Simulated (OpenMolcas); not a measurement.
**A workflow on [NH4]+ (ammonium)**

Wanted: a single-point energy (UHF/STO-3G), then the energy (CASSCF(2,2)/STO-3G), then a single-point energy (CASPT2(2,2)/STO-3G), then a single-point energy (SC-NEVPT2(2,2)/STO-3G), then the energy (MRCI(2,2)/STO-3G) of [NH4]+ (ammonium). 

The results are computed with OpenMolcas 26.06.

**Experimental background.**

The rotational data for the gas-phase ion belong to the deuterated isotopologue $\mathrm{NH_3D^+}$, a prolate symmetric top. Its ground-state constant is $B_0 = 131412.1315 \pm 0.013$ MHz ($1\sigma$), from millimetre-wave action spectroscopy of ions in a 4 K trap, fitted together with earlier ro-vibrational data [2]. The $J_K = 1_0$–$0_0$ frequency, equal to $2B_0 - 4D_J$, is $262817 \pm 6$ MHz ($3\sigma$), derived from infrared laser spectra, in a discharge, of the isotopologue's $\nu_4$ band, which is an N–H stretch and not the bend that carries this label in $\mathrm{NH_4^+}$ [1]. Zero-point motion places $B_0$ slightly below the equilibrium constant.

The vibrational values come from infrared spectra of ions in ices. The $\nu_4$ bend lies near 1450 cm$^{-1}$ in unphotolysed HNCO/NH$_3$ ice warmed to 120 K [4], near 1475 cm$^{-1}$ in photolysed H$_2$O/CO$_2$/NH$_3$/O$_2$ ices at 160 K [4], and near 1490 cm$^{-1}$ in ion-irradiated H$_2$O:NH$_3$:CO ice at 13 K [3]. Differences in matrix, counterion and temperature may explain the spread. A broad feature at 3000 cm$^{-1}$ in the HNCO/NH$_3$ ice is assigned to $\nu_1$, following earlier literature, and blends with overtones and combinations [4]. That stretch is infrared-inactive in the free tetrahedral ion, so the feature is a doubtful measure of its frequency.

Sources

[1] "Improved determination of the 1(0)-0(0) rotational frequency of NH3D+ from the high resolution spectrum of the v4 infrared band" (2013, arXiv:1306.3792)
[2] "Laboratory rotational ground state transitions of NH$_3$D$^+$ and CF$^+$" (2016, arXiv:1607.02369)
[3] "Radiolysis of ammonia-containing ices by energetic, heavy and highly charged ions inside dense astrophysical environments" (2009, arXiv:0910.3595)
[4] "Origin of the 6.85 micron band near young stellar objects: The ammonium ion (NH4+) revisited" (2002, arXiv:astro-ph/0212230)

The runs below aren't set against these values.

**1. The structure to begin with**

[NH4]+: 5 atoms, total charge +1, spin state singlet. SMILES: `[NH4+]`. The N1–H3 distance was set to 2.559 Å, away from the relaxed value. At this shape a bond of the SMILES string is far longer than usual.

Bond lengths: N1–H2 1.024 Å, N1–H4 1.024 Å, N1–H5 1.024 Å. Angles: H2–N1–H4 109.5°, H2–N1–H5 109.5°, H4–N1–H5 109.5°.

**2. The energy at UHF/STO-3G (run 1)**

step1.inp reads:

```
&GATEWAY
  BASLIB=$CurrDir
  COORD
  5
  angstrom
  N        1.458649      -0.324240      -0.352810
  H        1.911969      -0.772110       0.448200
  H       -0.972430       0.216180       0.235210
  H        1.482579      -0.957710      -1.156460
  H        1.953799       0.540880      -0.585390
  BASIS=STO-3G
  GROUP=NoSym

&SEWARD

&SCF
  UHF
  CHARGE=1
  SCRAMBLE=0.25
  PRORBITALS=1 1
```

The basis set STO-3G is read from a file made from the Basis Set Exchange's data (not shown).

Launch:

```
export MOLCAS_MEM=1860
pymolcas step1.inp > step1.log
```

The log of the run:

```text
--- Start Module: gateway ---
[...]
--- Stop Module: gateway /rc=_RC_ALL_IS_WELL_ ---
--- Start Module: seward ---
[...]
      Basis functions            9
--- Stop Module: seward /rc=_RC_ALL_IS_WELL_ ---
--- Start Module: scf ---
[...]
       Convergence after  18 Iterations
[...]
::    Total SCF energy                                -55.6530913195
[...]
      Total spin, S                                     0.6073496058
[...]
      Total electronic charge=   10.000000
      Total            charge=    1.000000
[...]
      Dipole Moment (debye):
      Origin of the operator (angstrom)=    1.3771   -0.3061   -0.3331
                   X=  1.7033E+00               Y= -3.7871E-01               Z= -4.1201E-01           Total=  1.7928E+00
      Center of Charge (angstrom)
[...]
--- Stop Module: scf /rc=_RC_ALL_IS_WELL_ ---
[...]
```

Run time: 1.5 s. Hardware: 1 thread of Arm Neoverse V2, shared host; peak memory 0.37 GiB.

**3. A single-point energy at CASSCF(2,2)/STO-3G (run 2)**

step2.input reads:

```
>>> EXPORT MOLCAS_PRINT=2

&GATEWAY
  BasLib
  $CurrDir
  Coord
  5
  angstrom
  N        1.458649      -0.324240      -0.352810
  H        1.911969      -0.772110       0.448200
  H       -0.972430       0.216180       0.235210
  H        1.482579      -0.957710      -1.156460
  H        1.953799       0.540880      -0.585390
  Basis
  STO-3G
  Group
  NoSym

&SEWARD

&RASSCF
  FileOrb
  $CurrDir/step1.UnaOrb
  Spin
  1
  Nactel
  2 0 0
  Inactive
  4
  Ras2
  2
  OrbListing
  Nothing
  OrbAppear
  Compact
```

The basis set STO-3G is read from a file made from the Basis Set Exchange's data (not shown).

Launch:

```
export MOLCAS_MEM=1860
pymolcas step2.input > step2.log
```

The log of the run:

```text
--- Start Module: gateway ---
[...]
--- Stop Module: gateway /rc=_RC_ALL_IS_WELL_ ---
--- Start Module: seward ---
[...]
      Basis functions            9
--- Stop Module: seward /rc=_RC_ALL_IS_WELL_ ---
--- Start Module: rasscf ---
[...]
      Number of active orbitals                  2
[...]
      Spin quantum number                      0.0
[...]
      Active orbitals                            2
[...]
      Number of CSFs                             3
[...]
      Number of root(s) required                 1
[...]
      Convergence after  7 iterations
[...]
      printout of CI-coefficients larger than  0.05 for root  1
      energy=     -55.656058
      conf/sym  11     Coeff  Weight
             1  20  -0.81918 0.67105
             3  02   0.57354 0.32895
      Natural orbitals and occupation numbers for root  1
      sym 1:   1.342105   0.657895
      ************************************************************************************************************************
      *                                                    Final results                                                     *
[...]
::    RASSCF root number  1 Total energy:    -55.65605843
[...]
      Total electronic charge=   10.000000
      Total            charge=    1.000000
[...]
      Dipole Moment (debye):
      Origin of the operator (angstrom)=    1.3771   -0.3061   -0.3331
                   X=  1.5027E+00               Y= -3.3413E-01               Z= -3.6350E-01           Total=  1.5818E+00
      Center of Charge (angstrom)
[...]
--- Stop Module: rasscf /rc=_RC_ALL_IS_WELL_ ---
[...]
```

It took 1.3 s on 1 thread of Arm Neoverse V2, shared host; peak memory 0.37 GiB.

**4. A single-point energy at CASPT2(2,2)/STO-3G (run 3)**

step3.input reads:

```
* H4N CASPT2
&gateway
baslib=$CurrDir
coord
5
angstrom
N        1.458649      -0.324240      -0.352810
H        1.911969      -0.772110       0.448200
H       -0.972430       0.216180       0.235210
H        1.482579      -0.957710      -1.156460
H        1.953799       0.540880      -0.585390
basis=STO-3G
group=NoSym
&seward
&rasscf
fileorb=$CurrDir/step2.RasOrb
spin=1
nactel=2 0 0
inactive=4
ras2=2
orblisting=Nothing
orbappear=Compact
&caspt2
imaginary=0.1
frozen=1
```

The basis set STO-3G is read from a file made from the Basis Set Exchange's data (not shown).

Launch:

```
export MOLCAS_MEM=1860
pymolcas step3.input > step3.log
```

The log of the run:

```text
--- Start Module: gateway ---
[...]
--- Stop Module: gateway /rc=_RC_ALL_IS_WELL_ ---
[...]
      Basis functions            9
[...]
--- Start Module: rasscf ---
[...]
      Number of active orbitals                  2
[...]
      Spin quantum number                      0.0
[...]
      Active orbitals                            2
[...]
      Number of CSFs                             3
[...]
      Number of root(s) required                 1
[...]
      Convergence after  4 iterations
[...]
      printout of CI-coefficients larger than  0.05 for root  1
      energy=     -55.656058
      conf/sym  11     Coeff  Weight
             1  20  -0.81918 0.67105
             3  02   0.57354 0.32895
      Natural orbitals and occupation numbers for root  1
      sym 1:   1.342106   0.657894
      ************************************************************************************************************************
      *                                                    Final results                                                     *
[...]
::    RASSCF root number  1 Total energy:    -55.65605843
[...]
      Total electronic charge=   10.000000
      Total            charge=    1.000000
[...]
      Dipole Moment (debye):
      Origin of the operator (angstrom)=    1.3771   -0.3061   -0.3331
                   X=  1.5027E+00               Y= -3.3412E-01               Z= -3.6350E-01           Total=  1.5818E+00
      Center of Charge (angstrom)
[...]
--- Stop Module: rasscf /rc=_RC_ALL_IS_WELL_ ---
--- Start Module: caspt2 ---
[...]
 ###    WARNING: User changed nr of frozen orbitals.                         ###
 ###############################################################################
[...]
      E2 (Variational):          -0.0449685356
      Total energy:             -55.7010269651
[...]
      Reference weight:           0.98266
[...]
::    CASPT2 Root  1     Total energy:    -55.70102697
[...]
--- Stop Module: caspt2 /rc=_RC_ALL_IS_WELL_ ---
[...]
```

Run time: 1.3 s. Hardware: 1 thread of Arm Neoverse V2, shared host; peak memory 0.37 GiB.

**5. The energy at SC-NEVPT2(2,2)/STO-3G (run 4)**

step4.input reads:

```
* H4N NEVPT2
>>> EXPORT MOLCAS_PRINT=2
&GATEWAY
BASLIB=$CurrDir
COORD
5
angstrom
N        1.458649      -0.324240      -0.352810
H        1.911969      -0.772110       0.448200
H       -0.972430       0.216180       0.235210
H        1.482579      -0.957710      -1.156460
H        1.953799       0.540880      -0.585390
BASIS=STO-3G
GROUP=NoSym
&SEWARD
&RASSCF
FILEORB=$CurrDir/step2.RasOrb
SPIN=1
NACTEL=2 0 0
INACTIVE=4
RAS2=2
ORBLISTING=Nothing
ORBAPPEAR=Compact
&CASPT2
SC-NEVPT2
FROZEN=1
```

The basis set STO-3G is read from a file made from the Basis Set Exchange's data (not shown).

Launch:

```
export MOLCAS_MEM=1860
pymolcas step4.input > step4.log
```

The log of the run:

```text
--- Start Module: gateway ---
[...]
--- Stop Module: gateway /rc=_RC_ALL_IS_WELL_ ---
[...]
      Basis functions            9
[...]
--- Start Module: rasscf ---
[...]
      Number of active orbitals                  2
[...]
      Spin quantum number                      0.0
[...]
      Active orbitals                            2
[...]
      Number of CSFs                             3
[...]
      Number of root(s) required                 1
[...]
      Convergence after  4 iterations
[...]
      printout of CI-coefficients larger than  0.05 for root  1
      energy=     -55.656058
      conf/sym  11     Coeff  Weight
             1  20  -0.81918 0.67105
             3  02   0.57354 0.32895
      Natural orbitals and occupation numbers for root  1
      sym 1:   1.342106   0.657894
      ************************************************************************************************************************
      *                                                    Final results                                                     *
[...]
::    RASSCF root number  1 Total energy:    -55.65605843
[...]
      Total electronic charge=   10.000000
      Total            charge=    1.000000
[...]
      Dipole Moment (debye):
      Origin of the operator (angstrom)=    1.3771   -0.3061   -0.3331
                   X=  1.5027E+00               Y= -3.3412E-01               Z= -3.6350E-01           Total=  1.5818E+00
      Center of Charge (angstrom)
[...]
--- Stop Module: rasscf /rc=_RC_ALL_IS_WELL_ ---
--- Start Module: caspt2 ---
[...]
 ###    WARNING: User changed nr of frozen orbitals.                         ###
 ###############################################################################
[...]
      E2 (Variational):          -0.0444148780
[...]
      E2 (Variational):          -0.0443556165
      Total energy:             -55.7004140460
[...]
      Reference weight:           0.98326
[...]
::    SC-NEVPT2 Root  1     Total energy:    -55.70041405
[...]
--- Stop Module: caspt2 /rc=_RC_ALL_IS_WELL_ ---
[...]
```

Wall time 1.3 s (1 thread of Arm Neoverse V2, shared host); peak memory 0.37 GiB.

**6. The energy at MRCI(2,2)/STO-3G (run 5)**

step5.input reads:

```
&GATEWAY
  BASLIB = $CurrDir
  COORD
  5
  angstrom
  N        1.458649      -0.324240      -0.352810
  H        1.911969      -0.772110       0.448200
  H       -0.972430       0.216180       0.235210
  H        1.482579      -0.957710      -1.156460
  H        1.953799       0.540880      -0.585390
  BASIS = STO-3G
  GROUP = NoSym

&SEWARD

&RASSCF
  FILEORB = $CurrDir/step2.RasOrb
  SPIN = 1
  NACTEL = 2 0 0
  INACTIVE = 4
  RAS2 = 2
  ORBLISTING = Nothing
  ORBAPPEAR = Compact

&MOTRA
  LUMORB
  FROZEN = 1

&GUGA
  ELECTRONS = 8
  SPIN = 1
  INACTIVE = 3
  ACTIVE = 2
  CIALL = 1

&MRCI
  SDCI
```

The basis set STO-3G is read from a file made from the Basis Set Exchange's data (not shown).

Launch:

```
export MOLCAS_MEM=1860
pymolcas step5.input > step5.log
```

The log of the run:

```text
--- Start Module: gateway ---
[...]
--- Stop Module: gateway /rc=_RC_ALL_IS_WELL_ ---
[...]
      Basis functions            9
[...]
      Number of active orbitals                  2
[...]
      Spin quantum number                      0.0
[...]
      Active orbitals                            2
[...]
      Number of CSFs                             3
[...]
      Number of root(s) required                 1
[...]
      Convergence after  4 iterations
[...]
      printout of CI-coefficients larger than  0.05 for root  1
      energy=     -55.656058
      conf/sym  11     Coeff  Weight
             1  20  -0.81918 0.67105
             3  02   0.57354 0.32895
      Natural orbitals and occupation numbers for root  1
      sym 1:   1.342106   0.657894
      ************************************************************************************************************************
      *                                                    Final results                                                     *
[...]
::    RASSCF root number  1 Total energy:    -55.65605843
[...]
      Dipole Moment (debye):
      Origin of the operator (angstrom)=    1.3771   -0.3061   -0.3331
                   X=  1.5027E+00               Y= -3.3412E-01               Z= -3.6350E-01           Total=  1.5818E+00
      Center of Charge (angstrom)
[...]
      *** WARNING: Default frozen orbitals is overwritten by user input.
      *** Default values:   1
[...]
--- Start Module: guga ---
[...]
--- Stop Module: guga /rc=_RC_ALL_IS_WELL_ ---
--- Start Module: mrci ---
[...]
       (But an ACPF correction will be computed)
       USE THE DEFAULT ACPF G-VALUE GFAC=  0.25000000000000000
[...]
                      CI ENERGY:   -55.71680012
[...]
                ACPF CORRECTION:    -0.00155708
[...]
      Total electronic charge=   10.000000
      Total            charge=    1.000000
[...]
     ACPF CORRECTION:     -0.00155708
[...]
  CI State   1     Total energy:    -55.71680012     QDav:     -0.00209401     QACPF:     -0.00155708
[...]
--- Stop Module: mrci /rc=_RC_ALL_IS_WELL_ ---
[...]
```

It took 1.4 s on 1 thread of Arm Neoverse V2, shared host; peak memory 0.37 GiB.

**7. What came out**

| quantity | value |
| --- | --- |
| run 1, UHF/STO-3G: total energy | -55.65309 Eh |
| run 1, UHF/STO-3G: HOMO energy | -17.56 eV |
| run 1, UHF/STO-3G: LUMO energy | -5.35 eV |
| run 1, UHF/STO-3G: HOMO–LUMO gap | 12.21 eV |
| run 1, UHF/STO-3G: ⟨S²⟩ | 0.976 |
| run 2, CASSCF(2,2)/STO-3G: total energy | -55.65606 Eh |
| run 3, CASPT2(2,2)/STO-3G: total energy | -55.70103 Eh |
| run 4, SC-NEVPT2(2,2)/STO-3G: total energy | -55.70041 Eh |
| run 5, MRCI(2,2)/STO-3G: total energy | -55.71680 Eh |

**Reading.** ⟨S²⟩ (run 1, UHF/STO-3G) is 0.98 where a pure singlet has 0.00: the reference is spin-contaminated. Mulliken charges (run 1, UHF/STO-3G) run from -0.14 on N1 to +0.37 on H2. Mulliken charges (run 2, CASSCF(2,2)/STO-3G) run from -0.15 on N1 to +0.37 on H2. Mulliken charges (run 4, SC-NEVPT2(2,2)/STO-3G) of the CASSCF density run from -0.15 on N1 to +0.37 on H2.
